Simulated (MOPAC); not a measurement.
# AM1 run of C2H7N (ethanamine)

What is the adiabatic ionisation energy of C2H7N (ethanamine) at AM1? 

The calculation is run with MOPAC 23.2.5.

1 further run of the same task is left out (set aside as unsound or not needed).

**Measured values to compare with.**

From CRC Handbook of Chemistry and Physics, for the gas at 298.15 K: heat of formation -11.4 kcal/mol.

The runs below are set against these values where they give the same quantity.

### 1 The molecule

C2H7N: 10 atoms, total charge 0, spin state singlet. SMILES: `CCN`. All atoms were displaced at random from a relaxed shape. The run starts from this shape.

Bond lengths: C1–C2 1.491 Å, C2–N3 1.457 Å, C1–H4 1.082 Å, C1–H5 1.110 Å, C1–H6 1.111 Å, C2–H7 1.102 Å, C2–H8 1.092 Å, N3–H9 1.014 Å, N3–H10 0.994 Å. Some angles: C1–C2–N3 116.2°, C1–C2–H7 110.2°, C1–C2–H8 109.4°, N3–C2–H7 107.2°, N3–C2–H8 108.0°, C2–C1–H4 113.0°, C2–C1–H5 111.3°, C2–C1–H6 111.4°, C2–N3–H9 110.3°, C2–N3–H10 111.0°.

### 2 A structure relaxation at AM1

calc.mop reads:

```
AM1 PRECISE GNORM=0.05 DISP CYCLES=300 MULLIK AUX(PRECISION=6) THREADS=1
C2H7N, AM1

C     -0.781448     0.475203    -0.513092
C      0.073305    -0.642304    -0.020579
N      1.195400    -0.268352     0.830681
H     -1.590534     0.140104    -1.148124
H     -0.188477     1.209052    -1.097609
H     -1.217608     1.053658     0.328611
H      0.483593    -1.210866    -0.870483
H     -0.543629    -1.356505     0.527766
H      0.863748     0.225045     1.652072
H      1.811285     0.350805     0.356245
```

The run is started by

```
$ mopac calc.mop
```

calc.out (excerpt; [...] marks lines left out):

```text
MOPAC v23.2.5
AM1 CALCULATION RESULTS
[...]
 *  GNORM      - EXIT WHEN GRADIENT NORM DROPS BELOW 0.050
[...]
           Empirical Formula: C2 H7 N  =    10 atoms
      MOLECULAR POINT GROUP   :   Cs
[...]
 CYCLE:     1 TIME:   0.000 TIME LEFT:  2.00D  GRAD.:    71.966 HEAT: -12.78795
[...]
 CYCLE:    24 TIME:   0.000 TIME LEFT:  2.00D  GRAD.:     0.041 HEAT: -15.18379
[...]
     SCF FIELD WAS ACHIEVED
[...]
                              SUM =        -15.18379 KCAL/MOL = FINAL HEAT OF FORMATION
          TOTAL ENERGY            =       -560.00937 EV
          ELECTRONIC ENERGY       =      -1706.23234 EV
          CORE-CORE REPULSION     =       1146.22297 EV
          COSMO AREA              =         91.27 SQUARE ANGSTROMS
          COSMO VOLUME            =         73.80 CUBIC ANGSTROMS
          GRADIENT NORM           =          0.04059          =       0.01284 PER ATOM
          IONIZATION POTENTIAL    =          9.888306 EV
          HOMO LUMO ENERGIES (EV) =         -9.888  3.760
          NO. OF FILLED LEVELS    =         10
          MOLECULAR WEIGHT        =         45.0840         POINT GROUP:  Cs
[...]
                             CARTESIAN COORDINATES
   1    C       -0.787961054     0.500127321    -0.519411933
   2    C        0.086562389    -0.637024917    -0.011397607
   3    N        1.195243007    -0.275522811     0.834489809
   4    H       -1.607135391     0.086484021    -1.154503504
   5    H       -0.194238536     1.218234881    -1.134482175
   6    H       -1.249125614     1.060916079     0.328728442
   7    H        0.503513904    -1.194255694    -0.898586997
   8    H       -0.560129778    -1.358273509     0.565670377
   9    H        0.875865074     0.185855569     1.663799812
  10    H        1.826931604     0.334798839     0.353775362
           Empirical Formula: C2 H7 N  =    10 atoms
[...]
              NET ATOMIC CHARGES AND DIPOLE CONTRIBUTIONS
  ATOM NO.   TYPE          CHARGE      No. of ELECS.   s-Pop       p-Pop
    1          C          -0.255511        4.2555     1.23491     3.02060
    2          C          -0.088234        4.0882     1.22201     2.86622
    3          N          -0.338190        5.3382     1.59095     3.74725
    4          H           0.081567        0.9184     0.91843
    5          H           0.071943        0.9281     0.92806
    6          H           0.071913        0.9281     0.92809
    7          H           0.089628        0.9104     0.91037
    8          H           0.089588        0.9104     0.91041
    9          H           0.138640        0.8614     0.86136
   10          H           0.138657        0.8613     0.86134
 DIPOLE           X         Y         Z       TOTAL
 POINT-CHG.    -0.364     0.173    -0.244     0.471
 HYBRID        -0.439     1.081    -0.196     1.183
 SUM           -0.803     1.254    -0.440     1.553
[...]
 * JOB ENDED NORMALLY *
[...]
```

It took 0.06 s on 1 thread of Arm Neoverse V1, shared host.

Steps, from the record of the run:

| step | energy from the first frame kept (eV) | largest force (eV/Å) |
| --- | --- | --- |
| 0 | 0.0000 | 1.4763 |
| 1 | -0.0584 | 1.6107 |
| 2 | -0.0879 | 0.6701 |
| 3 | -0.0910 | 0.7169 |
| 4 | -0.0949 | 0.4924 |
| 5 | -0.0976 | 0.4182 |
| 6 | -0.0992 | 0.2130 |
| 7 | -0.0999 | 0.2990 |
| 8 | -0.1015 | 0.1032 |
| 9 | -0.1019 | 0.0971 |
| 10 | -0.1024 | 0.0385 |
| 11 | -0.1028 | 0.0442 |
| 12 | -0.1033 | 0.0588 |
| 13 | -0.1035 | 0.0666 |
| 14 | -0.1036 | 0.1018 |
| 15 | -0.1038 | 0.0287 |
| 16 | -0.1038 | 0.0250 |
| 17 | -0.1039 | 0.0250 |
| 18 | -0.1039 | 0.0057 |
| 19 | -0.1039 | 0.0033 |
| 20 | -0.1039 | 0.0029 |
| 21 | -0.1039 | 0.0022 |
| 22 | -0.1039 | 0.0013 |
| 23 | -0.1039 | 0.0008 |

After the run. Bond lengths: C1–C2 1.522 Å, C2–N3 1.441 Å, C1–H4 1.116 Å, C1–H5 1.116 Å, C1–H6 1.116 Å, C2–H7 1.128 Å, C2–H8 1.128 Å, N3–H9 1.001 Å, N3–H10 1.001 Å. Some angles: C1–C2–N3 116.8°, C1–C2–H7 108.6°, C1–C2–H8 108.6°, N3–C2–H7 107.5°, N3–C2–H8 107.5°, C2–C1–H4 109.6°, C2–C1–H5 111.0°, C2–C1–H6 111.0°, C2–N3–H9 110.9°, C2–N3–H10 110.9°.

### 3 The doublet cation: a structure relaxation at AM1

mol.mop reads:

```
AM1 DISP DOUBLET GNORM=0.05 CHARGE=1 CYCLES=300 THREADS=1 AUX(PRECISION=6)
optimise of C2H7N

C -0.787961 1 0.500127 1 -0.519412 1
C 0.086562 1 -0.637025 1 -0.011398 1
N 1.195243 1 -0.275523 1 0.834490 1
H -1.607135 1 0.086484 1 -1.154504 1
H -0.194239 1 1.218235 1 -1.134482 1
H -1.249126 1 1.060916 1 0.328728 1
H 0.503514 1 -1.194256 1 -0.898587 1
H -0.560130 1 -1.358274 1 0.565670 1
H 0.875865 1 0.185856 1 1.663800 1
H 1.826932 1 0.334799 1 0.353775 1
```

The run is started by

```
$ mopac mol.mop
```

mol.out (excerpt; [...] marks lines left out):

```text
MOPAC v23.2.5
AM1 CALCULATION RESULTS
[...]
 *  GNORM      - EXIT WHEN GRADIENT NORM DROPS BELOW 0.050
[...]
           Empirical Formula: C2 H7 N  =    10 atoms
      MOLECULAR POINT GROUP   :   Cs
[...]
 CYCLE:     1 TIME:   0.000 TIME LEFT:  2.00D  GRAD.:   121.203 HEAT:  199.1649
[...]
 CYCLE:    81 TIME:   0.000 TIME LEFT:  2.00D  GRAD.:     0.033 HEAT:  181.4608
[...]
     SCF FIELD WAS ACHIEVED
[...]
                              SUM =        181.46079 KCAL/MOL = FINAL HEAT OF FORMATION
          TOTAL ENERGY            =       -551.48206 EV
          ELECTRONIC ENERGY       =      -1694.89843 EV
          CORE-CORE REPULSION     =       1143.41638 EV
          COSMO AREA              =         91.37 SQUARE ANGSTROMS
          COSMO VOLUME            =         73.18 CUBIC ANGSTROMS
          GRADIENT NORM           =          0.03293          =       0.01041 PER ATOM
          IONIZATION POTENTIAL    =         17.073647 EV
          ALPHA SOMO LUMO (EV)    =        -17.074 -4.854
          BETA  SOMO LUMO (EV)    =        -17.530 -7.631
          NO. OF ALPHA ELECTRONS  =         10
          NO. OF BETA  ELECTRONS  =          9
          MOLECULAR WEIGHT        =         45.0840         POINT GROUP:  Cs
[...]
              NET ATOMIC CHARGES AND DIPOLE CONTRIBUTIONS
  ATOM NO.   TYPE          CHARGE      No. of ELECS.   s-Pop       p-Pop
    1          C          -0.255976        4.2560     1.23328     3.02269
    2          C          -0.135731        4.1357     1.24707     2.88866
    3          N           0.006375        4.9936     1.49666     3.49696
    4          H           0.150038        0.8500     0.84996
    5          H           0.123812        0.8762     0.87619
    6          H           0.123741        0.8763     0.87626
    7          H           0.207026        0.7930     0.79297
    8          H           0.207088        0.7929     0.79291
    9          H           0.287774        0.7122     0.71223
   10          H           0.285851        0.7141     0.71415
 DIPOLE           X         Y         Z       TOTAL
 POINT-CHG.     2.269    -1.035     1.755     3.050
 HYBRID         0.427     0.008     0.309     0.527
 SUM            2.697    -1.026     2.063     3.547
[...]
                    (S**2)  =    0.759973
[...]
 * JOB ENDED NORMALLY *
[...]
```

It took 0.18 s on 1 thread of Arm Neoverse V1, shared host.

Steps, from the record of the run:

| step | energy from the first frame kept (eV) | largest force (eV/Å) |
| --- | --- | --- |
| 0 | 0.0000 | 4.2070 |
| 4 | -0.5245 | 1.1096 |
| 8 | -0.5824 | 0.2202 |
| 12 | -0.6200 | 0.2426 |
| 16 | -0.6279 | 0.0639 |
| 20 | -0.6285 | 0.0125 |
| 24 | -0.6287 | 0.0216 |
| 28 | -0.6323 | 0.1709 |
| 32 | -0.6452 | 0.1131 |
| 36 | -0.6476 | 0.0998 |
| 40 | -0.6487 | 0.0744 |
| 44 | -0.6621 | 0.3972 |
| 48 | -0.7045 | 0.6816 |
| 52 | -0.7399 | 0.6736 |
| 56 | -0.7546 | 0.6554 |
| 60 | -0.7646 | 0.1115 |
| 64 | -0.7669 | 0.1375 |
| 68 | -0.7677 | 0.0273 |
| 72 | -0.7677 | 0.0083 |
| 76 | -0.7677 | 0.0021 |
| 80 | -0.7677 | 0.0008 |

After the run. Bond lengths: C1–C2 1.516 Å, C2–N3 1.409 Å, C1–H4 1.121 Å, C1–H5 1.118 Å, C1–H6 1.118 Å, C2–H7 1.146 Å, C2–H8 1.146 Å, N3–H9 1.006 Å, N3–H10 1.006 Å. Some angles: C1–C2–N3 115.9°, C1–C2–H7 110.4°, C1–C2–H8 110.4°, N3–C2–H7 107.5°, N3–C2–H8 107.5°, C2–C1–H4 108.1°, C2–C1–H5 111.7°, C2–C1–H6 111.7°, C2–N3–H9 120.6°, C2–N3–H10 120.9°.

### 4 What came out

Level: AM1.

```
                                                               quantity           value
                                    run 1, AM1: total energy at the end    -20.57996 Eh
                                              run 1, AM1: dipole moment          1.55 D
                                                run 1, AM1: HOMO energy        -9.89 eV
                                                run 1, AM1: LUMO energy         3.76 eV
                                              run 1, AM1: HOMO–LUMO gap        13.65 eV
                                          run 1, AM1: heat of formation  -15.2 kcal/mol
                                doublet cation: total energy at the end    -20.26659 Eh
                             doublet cation: HOMO energy (over α and β)       -17.07 eV
                             doublet cation: LUMO energy (over α and β)        -7.63 eV
                                      doublet cation: heat of formation  181.5 kcal/mol
                                                   doublet cation: ⟨S²⟩           0.760
adiabatic ionisation energy (to the doublet cation, no zero-point term)        8.527 eV
```

The adiabatic ionisation energy (to the doublet cation, no zero-point term) is 8.53 eV (197 kcal/mol). The optimisation (run 1, AM1) took 23 steps and changed the energy by -0.104 eV. Mulliken charges (run 1, AM1) run from -0.45 on N3 to +0.19 on H10. The measured heat of formation at 298 K is -11.4 kcal/mol (CRC Handbook of Chemistry and Physics); the method is off by -3.8 kcal/mol. The optimisation (doublet cation) took 80 steps and changed the energy by -0.768 eV.
